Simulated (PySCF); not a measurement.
**HO radical: fields and orbitals**

Aim: take HO radical and measure its response to a uniform field, see where an electron leaves and enters and analyse its density (charges, bond critical points, surface potential).

Method: levels as typed in each script, gas phase, geometry from GFN2-xTB; program: PySCF 2.14.0.

## Step 1: Starting geometry

SMILES `[OH]`, 2 atoms, charge 0, spin multiplicity 2.

Bond lengths: O1–H2 0.963 Å.

As a file:

```
O     0.10704    0.00000    0.00000
H    -0.85630    0.00000    0.00000
```

## Step 2: Response to an electric field (r2SCAN/6-31+g*)

Input file input.py:

```python
import numpy as np
from pyscf import gto, scf, dft
from pyscf.scf import atom_ks, atom_hf
from scipy.linalg import block_diag

def solve(mol, dm0=None, hcore=None):
    mf = (dft.UKS if mol.spin else dft.RKS)(mol, xc='r2scan')
    mf.grids.level = 3
    mf = mf.density_fit(auxbasis='def2-universal-jkfit')
    mf.conv_tol, mf.max_cycle = 1e-8, 80
    if hcore is not None:
        mf.get_hcore = lambda *args: hcore
    mf.kernel(dm0)
    if not mf.converged:
        mf = mf.newton().run(mf.mo_coeff, mf.mo_occ, max_cycle=30)
    assert mf.converged, 'SCF not converged'
    return mf

mol = gto.M(atom='''
O      0.10704     0.00000     0.00000
H     -0.85630     0.00000     0.00000
''', basis='6-31+g*', charge=0, spin=1, verbose=4)
field = np.array([0.0, 0.0, 0.01])  # atomic units
mol.set_common_orig(mol.atom_charges() @ mol.atom_coords() / mol.atom_charges().sum())
mf = solve(mol)
out = dict(dm0=mf.make_rdm1(), d0=mf.dip_moment(unit='AU'), e0=mf.e_tot)
for name, sign in (('p', 1), ('m', -1)):
    h = mf.get_hcore() + sign * np.einsum('x,xij->ij', field, mol.intor('int1e_r'))
    mi = solve(mol, mf.make_rdm1(), h)
    out.update({'dm' + name: mi.make_rdm1(), 'd' + name: mi.dip_moment(unit='AU'), 'e' + name: mi.e_tot})
# spherically averaged free atoms, for the promolecule
atm = atom_ks.get_atm_nrks(mol, xc='r2scan')
pro = block_diag(*[(atm[a[0]][2] * atm[a[0]][3]) @ atm[a[0]][2].T for a in mol._atom])
np.savez('result.npz', pro=pro, **out)
```

The run is started by

```sh
OMP_NUM_THREADS=1 python input.py
```

## Step 4: Removing and adding an electron (CAM-B3LYP/def2-svpd)

Input file input.py:

```python
import numpy as np
from pyscf import gto, scf, dft
from pyscf.scf import atom_ks, atom_hf
from scipy.linalg import block_diag

def solve(mol, dm0=None, hcore=None):
    mf = (dft.UKS if mol.spin else dft.RKS)(mol, xc='camb3lyp')
    mf.grids.level = 3
    mf = mf.density_fit(auxbasis='def2-universal-jkfit')
    mf.conv_tol, mf.max_cycle = 1e-8, 80
    if hcore is not None:
        mf.get_hcore = lambda *args: hcore
    mf.kernel(dm0)
    if not mf.converged:
        mf = mf.newton().run(mf.mo_coeff, mf.mo_occ, max_cycle=30)
    assert mf.converged, 'SCF not converged'
    return mf

mol = gto.M(atom='''
O      0.10704     0.00000     0.00000
H     -0.85630     0.00000     0.00000
''', basis='def2-svpd', charge=0, spin=1, verbose=4)
mf = solve(mol)
out = dict(e0=mf.e_tot, dm0=mf.make_rdm1(), c=mf.mo_coeff, occ=mf.mo_occ, eps=mf.mo_energy)
for name, dq, spin in [('cation', 1, 0), ('anion', -1, 0)]:
    ion = mol.copy().set(charge=mol.charge + dq, spin=spin).build()
    mi = solve(ion)
    if spin and dq > 0 and mol.nao < 130:
        c, _, stable, _ = mi.stability(return_status=True)
        if not stable:
            mi = solve(ion, mi.make_rdm1(c, mi.mo_occ))
    print(name, 'vertical energy change / eV', (mi.e_tot - mf.e_tot) * 27.211386)
    out.update({'e_' + name: mi.e_tot, 'dm_' + name: mi.make_rdm1(), 's2_' + name: mi.spin_square()[0], 'eps_' + name: mi.mo_energy, 'occ_' + name: mi.mo_occ})
# spherically averaged free atoms, for the promolecule
atm = atom_ks.get_atm_nrks(mol, xc='camb3lyp')
pro = block_diag(*[(atm[a[0]][2] * atm[a[0]][3]) @ atm[a[0]][2].T for a in mol._atom])
np.savez('result.npz', pro=pro, **out)
```

## Step 5: Density, bond paths and surface potential (PBE0/def2-svp)

Input file input.py:

```python
import numpy as np
from pyscf import gto, scf, dft
from pyscf.scf import atom_ks, atom_hf
from scipy.linalg import block_diag

def solve(mol, dm0=None, hcore=None):
    mf = (dft.UKS if mol.spin else dft.RKS)(mol, xc='pbe0')
    mf.grids.level = 3
    mf = mf.density_fit(auxbasis='def2-universal-jkfit')
    mf.conv_tol, mf.max_cycle = 1e-8, 80
    if hcore is not None:
        mf.get_hcore = lambda *args: hcore
    mf.kernel(dm0)
    if not mf.converged:
        mf = mf.newton().run(mf.mo_coeff, mf.mo_occ, max_cycle=30)
    assert mf.converged, 'SCF not converged'
    return mf

mol = gto.M(atom='''
O      0.10704     0.00000     0.00000
H     -0.85630     0.00000     0.00000
''', basis='def2-svp', charge=0, spin=1, verbose=4)
mf = solve(mol)
mf.analyze()
# spherically averaged free atoms, for the promolecule
atm = atom_ks.get_atm_nrks(mol, xc='pbe0')
pro = block_diag(*[(atm[a[0]][2] * atm[a[0]][3]) @ atm[a[0]][2].T for a in mol._atom])
np.savez('result.npz', e=mf.e_tot, c=mf.mo_coeff, occ=mf.mo_occ, eps=mf.mo_energy, pro=pro, dip=mf.dip_moment(verbose=0), s2=mf.spin_square()[0])
```

(Steps that only read results are left out.)

Before running it: what results should come out? Wanted: polarisability along the field; dipole moment; HOMO, LUMO.

The runs gave:

| quantity | value |
| --- | --- |
| polarisability along the field (r2SCAN/6-31+g*) | 4.6 bohr³ |
| dipole moment (PBE0/def2-svp) | 1.73 D |
| HOMO, LUMO (PBE0/def2-svp) | -8.57, -3.52 eV |

In words: At PBE0/def2-svp: The highest Hirshfeld charge is on H2 (+0.17 e), the lowest on O1 (−0.17 e). Measured dipole moment of HO: 1.6498 D (Liu, Meijer, Perez-Rios, Phys. Chem. Chem. Phys. 22 (2020) 24191). This calculation gives 1.73 D (+0.08 D). The geometry is from GFN2-xTB, and vibration is left out. All values hold at the given geometry, in the gas phase.

**Sources of the measured values.**

The best established values for the free radical concern the A ²Σ⁺–X ²Π transition. Comb-referenced laser-induced fluorescence on a cold molecular beam puts the v = 0 origin of A at 971954529.2 MHz for ¹⁶OH and at 973940524.8 MHz for ¹⁶OD, the latter with errors of 0.021 and 0.062 MHz [1]. These are origins of an effective Hamiltonian written in N². The stretch is softer in A than in X, so zero-point energy lowers the origin by roughly 280 cm⁻¹ in OH and 200 cm⁻¹ in OD relative to the difference between the potential minima.

For OD, a fit to earlier term values gives 32528.873 cm⁻¹, counted from the lowest X level [2]. This is about 42 cm⁻¹ above the beam value because the zero of energy differs.

The rotational constants of A (v = 0) are 508601.5809 ± 0.0053 MHz for OH and 271124.841 ± 0.013 MHz for OD [1]. For X (v = 0), a global fit from earlier work gives 555661.4693 and 296158.6891 MHz [1], while another set based on earlier data has 18.5504 and 9.8831 cm⁻¹ [2]. The two OH values differ by about 0.016 cm⁻¹, probably through the form of the Hamiltonian. The spin-orbit constant of X in OH, also from earlier data, is −139.0746 cm⁻¹ [2].

Hyperfine constants of A (v = 0) come from fits that join the beam lines to earlier splittings. For the proton, b_F is 772.077 ± 0.026 MHz and c is 161.732 ± 0.068 MHz; for the deuteron they are 118.468 ± 0.020 and 24.863 ± 0.056 MHz, with eQq₀ = 0.277 ± 0.026 MHz [1]. The ratios of H to D, near 6.5, are those expected from the nuclear moments.

The D ²Σ⁻ state was measured by vacuum-ultraviolet Fourier-transform absorption in discharges through water vapour and helium. Counted from the lowest X level, its v = 0 and v = 1 origins are 81798.3457 ± 0.0084 and 84361.745 ± 0.033 cm⁻¹ in OH, and 81904.8700 ± 0.0092 and 83813.5024 ± 0.0059 cm⁻¹ in OD [2]. The vibrational intervals are thus 2563.40 and 1908.63 cm⁻¹. In OD, B is 8.22893 ± 0.00045 cm⁻¹ for v = 0 and 8.0568 ± 0.0059 cm⁻¹ for v = 1 [2].

Matrix values are less direct. The OH stretch lies at 3548.5 cm⁻¹ in irradiated, carbon-doped solid argon at 10 K [4]. A harmonic frequency for the free radical should be roughly 190 cm⁻¹ higher, mostly through anharmonicity, with some 20 cm⁻¹ due to the matrix. In solid neon at 7 K, OH from photolysed trace water shows sharp lines at 308 and 283 nm [3], which match the 0–0 and 1–0 bands of A–X.

The most doubtful value for structural comparison is B = 15.201 ± 0.014 cm⁻¹ for D (v = 0) in OH, a locally perturbed level fitted with higher-order terms [2]. It is about two per cent below what mass scaling from OD gives.

Sources

[1] "Precision spectra of $A\, ^2\Sigma^+,v'=0 \leftarrow X\, ^2\Pi_{3/2},v''=0,J''=3/2$ transitions in $^{16}$OH and $^{16}$OD" (2018, arXiv:1805.10194)
[2] "High-resolution one-photon absorption spectroscopy of the $D\,{}^2\Sigma^- \leftarrow X\,{}^2\Pi$ system of radical OH and OD" (2017, arXiv:1709.02509)
[3] "Can neutral and ionized PAHs be carriers of the UV extinction bump and the diffuse interstellar bands?" (2011, arXiv:1108.2972)
[4] "Laboratory experiments on the low temperature formation of carbonaceous grains in the ISM" (2017, arXiv:1710.08445)

From Liu, Meijer, Perez-Rios, Phys. Chem. Chem. Phys. 22 (2020) 24191, for the gas of HO: dipole moment 1.6498 D.

Time and hardware: 3 timed runs behind this (inputs of 2 atoms) took 2.2 to 34 s of wall time each, on one thread of Intel Xeon Platinum 8259CL (Skylake/Cascade Lake). The hosts were shared with other jobs.
